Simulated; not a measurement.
**AlBH (quartet): correlated methods under varied settings at scale of all distances = 1.142**

What do other methods and options give for AlBH (quartet) at this geometry, and how long do they take?

Computed with an electronic-structure code, Gaussian basis. Level: the settings change from run to run.

20 further runs of the same task are left out: 13 that didn't finish, 7 set aside as unsound or not needed. Runs told in other sessions of the task aren't counted.

**1. The geometry**

The geometry derives from a PBE0/def2-TZVP stationary point (not a proven minimum). All distances are scaled together.

3 atoms, charge 0, spin multiplicity 4.

Atoms are counted from 1 here; the program's logs count them from 0.

Bond lengths: B1–Al2 2.212 Å, Al2–H3 1.801 Å. Angles: B1–Al2–H3 180.0°.

**2. MP2 on ROHF/6-31G**

Contents of in.yaml:

```yaml
crystal:
  periodic: [false, false, false]
  atoms:
    - {symbol: B, position_ang: [0.000000, 0.000000, 2.075014]}
    - {symbol: Al, position_ang: [0.000000, 0.000000, -0.137040]}
    - {symbol: H, position_ang: [0.000000, 0.000000, -1.937974]}
basis:
  gaussian: {orbitals: 6-31G}
magnetization: {spin_polarized: false, initial_magnetization: 3}
correlation: {method: mp2, electrons: valence}
scf: {lower_state_search: off}
```

Launch:

```
> dft run in.yaml --threads 1 --pin off --events-out ev --progress --plain --max-ram 2393MiB
```

Standard output:

```text
Functional definition: HF
  name "HF"
  cite "Fock, Z. Phys. 61, 126 (1930) doi:10.1007/BF01340294"
  parent pbe
  exchange = exact_x
  correlation = 0
these checks for a lower state are left out or cut short: stability, starts, cluster_reference, orbital_swaps, neighbouring_geometries, increment
296 factors; integrals over basis functions are off by at most 1.3e-4 eV
mean field evaluation 1: about -7262.8161 eV, gradient 6.0e0 eV
mean field evaluation 2: about -7262.8420 eV, gradient 6.0e0 eV
mean field evaluation 4: about -7263.8738 eV, gradient 2.4e0 eV
mean field evaluation 8: about -7264.2431 eV, gradient 1.3e0 eV
mean field evaluation 16: about -7264.3430 eV, gradient 4.0e-3 eV
mean field -7264.34296022 eV, -266.9596798397 hartree, gradient 6.5e-6 eV, S^2 3.750000; 0 other end points of the search recorded, 0 dependent functions left out
6 core orbitals not correlated: weight in the atoms' cores, before any rotation towards them, 1.000 or more for the frozen orbitals, at most 0.000 for the correlated occupied ones
reference -7264.34296022 eV, -266.9596798397 hartree; 5, 2 occupied and 13, 16 virtual orbitals, 296 factors
second order -1.80645388 eV of doubles, -0.01938552 eV of singles
Total energy: -7266.16879962 eV, -267.0267782001 hartree
Checks for a lower state left out: stability, starts, cluster_reference, orbital_swaps, neighbouring_geometries, increment
```

It took 0.12 s on 1 thread of INTEL XEON PLATINUM 8581C at 2.30GHz, shared host.

**3. HF (ROHF)/cc-pVDZ**

Changes to in.yaml since step 2:

```diff
@@ -7,5 +7,5 @@
 basis:
-  gaussian: {orbitals: 6-31G}
+  gaussian: {orbitals: cc-pVDZ}
 magnetization: {spin_polarized: false, initial_magnetization: 3}
-correlation: {method: mp2, electrons: valence}
-scf: {lower_state_search: off}
+hamiltonian: {xc: hf}
+output: {forces: true, orbitals: {seedname: orbitals}}
```

Same command.

Standard output (excerpt; [...] marks lines left out):

```text
Functional definition: HF
  name "HF"
  cite "Fock, Z. Phys. 61, 126 (1930) doi:10.1007/BF01340294"
  parent pbe
[...]
357 factors; integrals over basis functions are off by at most 9.5e-4 eV
[...]
mean field -7265.34923178 eV, -266.9966596375 hartree, gradient 1.1e-5 eV, S^2 3.750000; 0 other end points of the search recorded, 0 dependent functions left out
[...]
reference -7265.34923178 eV, -266.9966596375 hartree; 11, 8 occupied and 26, 29 virtual orbitals, 357 factors
Total energy: -7265.34923178 eV, -266.9966596375 hartree
Atom 0 at     0.000000     0.000000     2.075014 Å, force     0.000000     0.000000    -3.402015 eV/Å
Atom 1 at     0.000000     0.000000    -0.137040 Å, force    -0.000000    -0.000000     1.173874 eV/Å
Atom 2 at     0.000000     0.000000    -1.937974 Å, force    -0.000000     0.000000     2.228141 eV/Å
Dipole moment:     0.000000     0.000000    -0.601343 e Å
```

Wall time 0.24 s (1 thread of INTEL XEON PLATINUM 8581C at 2.30GHz, shared host).

**4. BCCD(T)/6-31G**

Contents of in.yaml:

```yaml
crystal:
  periodic: [false, false, false]
  atoms:
    - {symbol: B, position_ang: [0.000000, 0.000000, 2.075014]}
    - {symbol: Al, position_ang: [0.000000, 0.000000, -0.137040]}
    - {symbol: H, position_ang: [0.000000, 0.000000, -1.937974]}
basis:
  gaussian: {orbitals: 6-31G}
magnetization: {spin_polarized: true, initial_magnetization: 3}
hamiltonian: {xc: {name: B3LYP}}
correlation: {method: bccd_t, electrons: valence}
scf: {lower_state_search: off}
output: {forces: true}
```

Same command.

Standard output (excerpt; [...] marks lines left out):

```text
Functional definition: B3LYP
  name "B3LYP"
  cite "Stephens, Devlin, Chabalowski & Frisch, J. Phys. Chem. 98, 11623 (1994) doi:10.1021/j100096a001"
  cite "Becke, Phys. Rev. A 38, 3098 (1988) doi:10.1103/PhysRevA.38.3098"
  cite "Lee, Yang & Parr, Phys. Rev. B 37, 785 (1988) doi:10.1103/PhysRevB.37.785"
  cite "Vosko, Wilk & Nusair, Can. J. Phys. 58, 1200 (1980) doi:10.1139/p80-159"
[...]
296 factors; integrals over basis functions are off by at most 1.3e-4 eV
[...]
mean field -7283.19653593 eV, -267.6525359674 hartree, gradient 5.2e-6 eV, S^2 3.754408; 0 other end points of the search recorded, 0 dependent functions left out
6 core orbitals not correlated: weight in the atoms' cores, before any rotation towards them, 1.000 or more for the frozen orbitals, at most 0.000 for the correlated occupied ones
reference -7263.98376175 eV, -266.9464795393 hartree; 5, 2 occupied and 13, 16 virtual orbitals, 296 factors
second order -2.12122067 eV of doubles, -0.20316116 eV of singles
cycle   1  -2.62061185 eV  change   -3.0e-1 eV  update   7.3e-2
[...]
cycle  15  -2.83832375 eV  change    8.7e-7 eV  update   8.4e-7
perturbative correction -0.10937747 eV, -0.0040195478 hartree
[...]
Total energy: -7266.93146297 eV, -267.0548055610 hartree
Atom 0 at     0.000000     0.000000     2.075014 Å, force     0.000000     0.000000    -2.103924 eV/Å
Atom 1 at     0.000000     0.000000    -0.137040 Å, force     0.000000    -0.000000     0.638364 eV/Å
Atom 2 at     0.000000     0.000000    -1.937974 Å, force     0.000000     0.000000     1.465560 eV/Å
Dipole moment:    -0.000000     0.000000    -0.219372 e Å
Checks for a lower state left out: starts, cluster_reference, orbital_swaps, neighbouring_geometries, increment
```

Run time: 1.1 s. Hardware: 1 thread of INTEL XEON PLATINUM 8581C at 2.30GHz, shared host.

From the report: ⟨S²⟩ of the determinant 3.754 (pure quartet: 3.75); correlation -2.9477 eV; largest double amplitude 0.12.

**5. BCCD(T)/def2-mTZVP**

Contents of in.yaml:

```yaml
crystal:
  periodic: [false, false, false]
  atoms:
    - {symbol: B, position_ang: [0.000000, 0.000000, 2.075014]}
    - {symbol: Al, position_ang: [0.000000, 0.000000, -0.137040]}
    - {symbol: H, position_ang: [0.000000, 0.000000, -1.937974]}
basis:
  gaussian: {orbitals: def2-mTZVP}
magnetization: {spin_polarized: true, initial_magnetization: 3}
hamiltonian: {xc: {name: PBE}}
correlation: {method: bccd_t, electrons: outside_noble_gas}
output: {forces: true}
```

Same command.

Standard output (excerpt; [...] marks lines left out):

```text
Functional definition: PBE
  name "PBE"
  cite "Perdew, Burke & Ernzerhof, Phys. Rev. Lett. 77, 3865 (1996) doi:10.1103/PhysRevLett.77.3865"
  parent pbe
[...]
402 factors; integrals over basis functions are off by at most 7.7e-4 eV
[...]
mean field -7278.78181250 eV, -267.4902978737 hartree, gradient 2.6e-6 eV, S^2 3.754088; 2 other end points of the search recorded, 0 dependent functions left out
6 core orbitals not correlated: weight in the atoms' cores, before any rotation towards them, 1.000 or more for the frozen orbitals, at most 0.000 for the correlated occupied ones
reference -7264.76031973 eV, -266.9750175188 hartree; 5, 2 occupied and 33, 36 virtual orbitals, 402 factors
second order -2.84426338 eV of doubles, -0.31005360 eV of singles
cycle   1  -3.34683451 eV  change   -2.0e-1 eV  update   7.1e-2
[...]
cycle  15  -3.55134901 eV  change    5.3e-7 eV  update   1.5e-6
perturbative correction -0.18588691 eV, -0.0068312179 hartree
[...]
Total energy: -7268.49755566 eV, -267.1123584058 hartree
Atom 0 at     0.000000     0.000000     2.075014 Å, force    -0.000000    -0.000000    -2.531285 eV/Å
Atom 1 at     0.000000     0.000000    -0.137040 Å, force    -0.000000    -0.000000     0.810261 eV/Å
Atom 2 at     0.000000     0.000000    -1.937974 Å, force    -0.000000     0.000000     1.721024 eV/Å
Dipole moment:     0.000000     0.000000    -0.391634 e Å
```

Run time: 2.6 s. Hardware: 1 thread of INTEL XEON PLATINUM 8581C at 2.30GHz, shared host.

From the report: ⟨S²⟩ of the determinant 3.754 (pure quartet: 3.75); correlation -3.7372 eV; largest double amplitude 0.10.

**6. NEVPT4(SD)(7,6)/6-31G***

Contents of in.yaml:

```yaml
crystal:
  periodic: [false, false, false]
  atoms:
    - {symbol: B, position_ang: [0.000000, 0.000000, 2.075014]}
    - {symbol: Al, position_ang: [0.000000, 0.000000, -0.137040]}
    - {symbol: H, position_ang: [0.000000, 0.000000, -1.937974]}
basis:
  gaussian: {orbitals: "6-31G*"}
magnetization: {spin_polarized: false, initial_magnetization: 3}
correlation: {method: fic_nevpt4_sd, electrons: outside_noble_gas, active_space: {window: {electrons: 7, orbitals: 6}, states: [{multiplicity: 4, weights: [1, 0.5, 1]}, {multiplicity: 6, weights: [1]}], root: 0}}
```

Same command.

Standard output (excerpt; [...] marks lines left out):

```text
Functional definition: HF
  name "HF"
  cite "Fock, Z. Phys. 61, 126 (1930) doi:10.1007/BF01340294"
  parent pbe
[...]
591 factors; integrals over basis functions are off by at most 2.0e-7 eV
[...]
mean field -7264.70761866 eV, -266.9730807901 hartree, gradient 3.7e-6 eV, S^2 3.750000; 4 other end points of the search recorded, 0 dependent functions left out
reference -7264.70761866 eV, -266.9730807901 hartree; 11, 8 occupied and 25, 28 virtual orbitals, 591 factors
state -7264.95996161 eV, -266.9823542224 hartree
state -7262.95019078 eV, -266.9084965068 hartree
state -7262.95019078 eV, -266.9084965066 hartree
state -7264.95996161 eV, -266.9823542224 hartree; corrected -7267.90858144 eV, -267.0907140025 hartree
state -7262.95019078 eV, -266.9084965068 hartree; corrected -7265.84348007 eV, -267.0148229271 hartree
state -7262.95019078 eV, -266.9084965066 hartree; corrected -7265.84348007 eV, -267.0148229269 hartree
state -7260.46411584 eV, -266.8171349378 hartree
state -7260.46411584 eV, -266.8171349378 hartree; corrected -7262.76722016 eV, -266.9017724604 hartree
an earlier search ended where averaged states of different weights were degenerate, so these states were given the mean of their weights and the orbitals were optimised with it
Total energy: -7267.90858144 eV, -267.0907140025 hartree
```

It took 2 s on 1 thread of INTEL XEON PLATINUM 8581C at 2.30GHz, shared host.

From the report: 32 determinants; active occupations (of the averaged states) 2.00, 1.68, 1.01, 0.79, 0.79, 0.73.

**7. CCSD on UHF/def2-SVPD**

Contents of in.yaml:

```yaml
crystal:
  periodic: [false, false, false]
  atoms:
    - {symbol: B, position_ang: [0.000000, 0.000000, 2.075014]}
    - {symbol: Al, position_ang: [0.000000, 0.000000, -0.137040]}
    - {symbol: H, position_ang: [0.000000, 0.000000, -1.937974]}
basis:
  gaussian: {orbitals: def2-SVPD}
magnetization: {spin_polarized: true, initial_magnetization: 3}
correlation: {method: ccsd, electrons: outside_noble_gas}
scf: {lower_state_search: light}
```

Launched as before.

Standard output (excerpt; [...] marks lines left out):

```text
Functional definition: HF
  name "HF"
  cite "Fock, Z. Phys. 61, 126 (1930) doi:10.1007/BF01340294"
  parent pbe
[...]
490 factors; integrals over basis functions are off by at most 1.1e-3 eV
[...]
mean field -7262.68251354 eV, -266.8986595497 hartree, gradient 1.9e-6 eV, S^2 3.776777; 9 other end points of the search recorded, 0 dependent functions left out
determinant -7262.68251354 eV, -266.8986595497 hartree, with singles and doubles -7266.20239774 eV, -267.0280129079 hartree
determinant -7260.96791387 eV, -266.8356491739 hartree, with singles and doubles -7264.05211677 eV, -266.9489915399 hartree
determinant -7260.82749785 eV, -266.8304889805 hartree, with singles and doubles -7264.14911150 eV, -266.9525560305 hartree
determinant -7259.70331429 eV, -266.7891759964 hartree, with singles and doubles -7263.60315882 eV, -266.9324926395 hartree
6 core orbitals not correlated: weight in the atoms' cores, before any rotation towards them, 1.000 or more for the frozen orbitals, at most 0.000 for the correlated occupied ones
reference -7262.68251354 eV, -266.8986595497 hartree; 5, 2 occupied and 41, 44 virtual orbitals, 490 factors
second order -2.73093207 eV of doubles, -0.00000000 eV of singles
cycle   1  -3.50311955 eV  change   -1.1e-1 eV  update   2.2e-2
[...]
cycle  11  -3.52722039 eV  change   -1.9e-6 eV  update   6.5e-6
Total energy: -7266.20973394 eV, -267.0282825083 hartree
```

Run time: 1.6 s. Hardware: 1 thread of INTEL XEON PLATINUM 8581C at 2.30GHz, shared host.

From the report: ⟨S²⟩ of the determinant 3.777 (pure quartet: 3.75); correlation -3.5272 eV; T1 0.045; largest double amplitude 0.09.

**8. CCSD(T)/def2-SVP**

Contents of in.yaml:

```yaml
crystal:
  periodic: [false, false, false]
  atoms:
    - {symbol: B, position_ang: [0.000000, 0.000000, 2.075014]}
    - {symbol: Al, position_ang: [0.000000, 0.000000, -0.137040]}
    - {symbol: H, position_ang: [0.000000, 0.000000, -1.937974]}
basis:
  gaussian: {orbitals: def2-SVP}
magnetization: {spin_polarized: false, initial_magnetization: 3}
hamiltonian: {xc: {name: PBE}}
correlation: {method: ccsd_t, electrons: valence}
scf: {omitted_lower_state_checks: [cluster_reference]}
```

The command is unchanged.

Standard output (excerpt; [...] marks lines left out):

```text
Functional definition: PBE
  name "PBE"
  cite "Perdew, Burke & Ernzerhof, Phys. Rev. Lett. 77, 3865 (1996) doi:10.1103/PhysRevLett.77.3865"
  parent pbe
[...]
355 factors; integrals over basis functions are off by at most 1.3e-3 eV
[...]
mean field -7275.91357387 eV, -267.3848920484 hartree, gradient 1.5e-6 eV, S^2 3.750000; 2 other end points of the search recorded, 0 dependent functions left out
6 core orbitals not correlated: weight in the atoms' cores, before any rotation towards them, 1.000 or more for the frozen orbitals, at most 0.000 for the correlated occupied ones
reference -7261.95562797 eV, -266.8719469977 hartree; 5, 2 occupied and 26, 29 virtual orbitals, 355 factors
second order -3.13182075 eV of doubles, -0.32167706 eV of singles
cycle   1  -3.68856425 eV  change   -2.4e-1 eV  update   6.9e-2
[...]
cycle  12  -3.88250247 eV  change    1.1e-6 eV  update   5.6e-6
perturbative correction -0.19873076 eV, -0.0073032206 hartree
Total energy: -7266.03686120 eV, -267.0219295525 hartree
Checks for a lower state left out: cluster_reference
```

It took 0.78 s on 1 thread of INTEL XEON PLATINUM 8581C at 2.30GHz, shared host.

From the report: correlation -4.0812 eV; T1 0.030; largest double amplitude 0.10. The orbitals are Kohn-Sham ones, so correlation energy and T1 don't compare with those on Hartree-Fock orbitals.

**9. CASSCF(5,4)/6-31G**

Contents of in.yaml:

```yaml
crystal:
  periodic: [false, false, false]
  atoms:
    - {symbol: B, position_ang: [0.000000, 0.000000, 2.075014]}
    - {symbol: Al, position_ang: [0.000000, 0.000000, -0.137040]}
    - {symbol: H, position_ang: [0.000000, 0.000000, -1.937974]}
basis:
  gaussian: {orbitals: 6-31G}
magnetization: {spin_polarized: false, initial_magnetization: 3}
correlation: {active_space: {window: {electrons: 5, orbitals: 4}}}
accuracy: high
output: {forces: true}
```

Launched as before.

Standard output (excerpt; [...] marks lines left out):

```text
Functional definition: HF
  name "HF"
  cite "Fock, Z. Phys. 61, 126 (1930) doi:10.1007/BF01340294"
  parent pbe
[...]
516 factors; integrals over basis functions are off by at most 3.1e-9 eV
[...]
mean field -7264.34302095 eV, -266.9596820713 hartree, gradient 2.0e-8 eV, S^2 3.750000; 2 other end points of the search recorded, 0 dependent functions left out
reference -7264.34302095 eV, -266.9596820713 hartree; 11, 8 occupied and 13, 16 virtual orbitals, 516 factors
state -7264.34302095 eV, -266.9596820713 hartree
[...]
Total energy: -7264.34302095 eV, -266.9596820713 hartree
Atom 0 at     0.000000     0.000000     2.075014 Å, force    -0.000000    -0.000000    -3.208306 eV/Å
Atom 1 at     0.000000     0.000000    -0.137040 Å, force     0.000000    -0.000000     1.128503 eV/Å
Atom 2 at     0.000000     0.000000    -1.937974 Å, force     0.000000     0.000000     2.079803 eV/Å
Dipole moment:    -0.000000     0.000000    -0.488346 e Å
```

It took 0.39 s on 1 thread of INTEL XEON PLATINUM 8581C at 2.30GHz, shared host.

From the report: 4 determinants; active occupations 2.00, 1.00, 1.00, 1.00. With so small a space the active step adds no correlation: the energy is the mean field's.

(Part 1 of 2 ends here.)

Hardware used for the timed runs behind this: one thread of Intel Xeon Platinum 8581C. The machines were shared with other jobs. The program was a development build.
